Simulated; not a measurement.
Problem. Bi₂Te₃ in space group R-3m (No. 166; Bi on 6c, Te on 6c, Te on 3a) is relaxed with DFT-r²SCAN with PAW potentials. What lattice parameters of the conventional cell result?

Solution. a = 4.418 Å, c = 32.287 Å.

Problem. Give the free coordinates with the occupied sites.

Solution. In one choice of origin and axes:

```tsv
atom	site	symmetry	x	y	z
Bi	6c	3m	0.0000	0.0000	0.3969
Te	6c	3m	0.0000	0.0000	0.2169
Te	3a	-3m	0.0000	0.0000	0.0000
```

Problem. Is it a metal or does it have a gap at this level?

Solution. A gap of 0.87 eV, direct.

Measured, for comparison: a (Å) 4.386 [temperature not stated; as given in Xin Luo, Michael B. Sullivan, Su Ying Quek, Physical Review B (2012), arXiv:1308.1523] against 4.418; c (Å) 30.497 [temperature not stated; as given in Xin Luo, Michael B. Sullivan, Su Ying Quek, Physical Review B (2012), arXiv:1308.1523] against 32.287. The calculation is for a static lattice.

The cell was relaxed with r²SCAN under the symmetry of its start. A crystal of weakly bound layers computed without a dispersion correction: the cell and the soft elastic constants depend strongly on that. Spin–orbit coupling is left out wherever it is not named.

Potentials: the later of the program's two PAW sets.
